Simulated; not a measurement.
# NS (doublet): inputs that go wrong at distance N1–S2 = 5.166 Å

3 inputs are run for NS (doublet) as typed; the log has to tell whether the result can be used and what must change.

The runs use an electronic-structure code, Gaussian basis; the settings change from run to run.

27 further runs of the same task are left out: 7 for a known fault of the program, 17 that didn't finish, 3 set aside as unsound or not needed.

**1. What is computed**

The geometry derives from a PBE0/def2-TZVP stationary point (not a proven minimum). One bond is set to the value named and the two fragments are kept rigid.

2 atoms, charge 0, spin multiplicity 2.

Atoms are counted from 1 here; the program's logs count them from 0.

No contacts short enough for the rule that draws bonds.

**2. Attempt 1**

The input, in.yaml:

```yaml
crystal:
  periodic: [false, false, false]
  atoms:
    - {symbol: N, position_ang: [0.000000, 0.000000, 0.000000]}
    - {symbol: S, position_ang: [0.000000, 0.000000, 5.166000]}
basis:
  gaussian: {orbitals: 6-31G}
magnetization: {spin_polarized: false, initial_magnetization: 1}
hamiltonian: {xc: pbe}
correlation: {method: sc_nevpt2, electrons: outside_noble_gas, active_space: {window: {electrons: 3, orbitals: 3}}}
scf: {lower_state_search: light}
```

Launch:

```bash
dft run in.yaml --threads 1 --pin off --events-out ev --progress --plain --max-ram 2393MiB
```

What it wrote:

```text
Error: invalid value for `correlation.active_space`: it starts from restricted Hartree–Fock orbitals; set hamiltonian.xc: hf without magnetization.spin_polarized
```

Run time: 0.03 s. Hardware: 1 thread of Intel Xeon Platinum 8488C, shared host.

**Diagnosis.** The run was refused. An active space is asked on a functional's orbitals. Cure: start from Hartree-Fock.

**3. Attempt 2**

The input, in.yaml:

```yaml
crystal:
  periodic: [false, false, false]
  atoms:
    - {symbol: N, position_ang: [0.000000, 0.000000, 0.000000]}
    - {symbol: S, position_ang: [0.000000, 0.000000, 5.166000]}
basis:
  gaussian: {orbitals: STO-3G}
magnetization: {spin_polarized: false, initial_magnetization: 1}
correlation: {active_space: {window: {electrons: 3, orbitals: 3}, places: [1, 2]}}
```

Same command.

What it wrote:

```text
Error: invalid value for `correlation.active_space`: name one of window, places and ras
```

It took 0.03 s on 1 thread of Intel Xeon Platinum 8488C, shared host.

Diagnosis: The run was refused. The active space is defined twice. Fix: keep one definition.

**4. Attempt 3**

The input, in.yaml:

```yaml
crystal:
  periodic: [false, false, false]
  atoms:
    - {symbol: N, position_ang: [0.000000, 0.000000, 0.000000]}
    - {symbol: S, position_ang: [0.000000, 0.000000, 5.166000]}
basis:
  gaussian: {orbitals: "6-31G*"}
magnetization: {spin_polarized: false, initial_magnetization: 1}
correlation: {active_space: {ras: {orbitals: [5, 1, 22], electrons: 8, max_holes: 2, max_particles: 2}, fixed_orbitals: true}}
```

Launched as before.

What it wrote:

```text
Functional definition: HF
  name "HF"
  cite "Fock, Z. Phys. 61, 126 (1930) doi:10.1007/BF01340294"
  parent pbe
  exchange = exact_x
  correlation = 0
301 factors; integrals over basis functions are off by at most 2.7e-4 eV
mean field evaluation 1: about -12248.3265 eV, gradient 4.7e1 eV
mean field evaluation 2: about -12248.3265 eV, gradient 4.7e1 eV
mean field evaluation 4: about -12169.6562 eV, gradient 1.3e2 eV
mean field evaluation 8: about -12289.5560 eV, gradient 2.6e0 eV
mean field evaluation 16: about -12289.6134 eV, gradient 9.0e-1 eV
mean field evaluation 32: about -12289.6222 eV, gradient 5.3e-3 eV
mean field evaluation 64: about -12289.6201 eV, gradient 3.8e-2 eV
mean field evaluation 96: about -12289.6221 eV, gradient 4.8e-3 eV
mean field evaluation 128: about -12289.6199 eV, gradient 7.4e-3 eV
mean field evaluation 160: about -12289.6222 eV, gradient 7.2e-4 eV
mean field evaluation 192: about -12289.6247 eV, gradient 3.2e-2 eV
mean field evaluation 224: about -12289.6094 eV, gradient 9.0e-1 eV
mean field evaluation 256: about -12289.6133 eV, gradient 4.4e-3 eV
mean field evaluation 288: about -12289.6029 eV, gradient 2.9e-1 eV
mean field evaluation 320: about -12289.6173 eV, gradient 3.9e-5 eV
mean field evaluation 352: about -12289.6030 eV, gradient 3.1e-6 eV
mean field evaluation 384: about -12289.6194 eV, gradient 2.9e-2 eV
mean field evaluation 416: about -12289.6200 eV, gradient 2.4e-4 eV
mean field -12289.62809823 eV, -451.6355024008 hartree, gradient 9.5e-7 eV, S^2 0.750000; 25 other end points of the search recorded, 0 dependent functions left out
reference -12289.62809823 eV, -451.6355024008 hartree; 12, 11 occupied and 22, 23 virtual orbitals, 301 factors
Error: 8 electrons in 28 orbitals form no window around the highest filled level of the reference
```

Wall time 1.4 s (1 thread of Intel Xeon Platinum 8488C, shared host).

Diagnosis: The run stopped with an error. The electron count of the restricted space is wrong. To mend it, count the correlated electrons again.

**5. How the runs ended**

| attempt | level | ended | cause | time |
| --- | --- | --- | --- | --- |
| 1 | NEVPT2(3,3)/6-31G | refused | an active space is asked on a functional's orbitals | 0.03 s |
| 2 | CASSCF(3,3)/STO-3G | refused | the active space is defined twice | 0.03 s |
| 3 | CISD/6-31G* | stopped by an error | the electron count of the restricted space is wrong | 1.4 s |

2 refused, 1 stopped by an error.
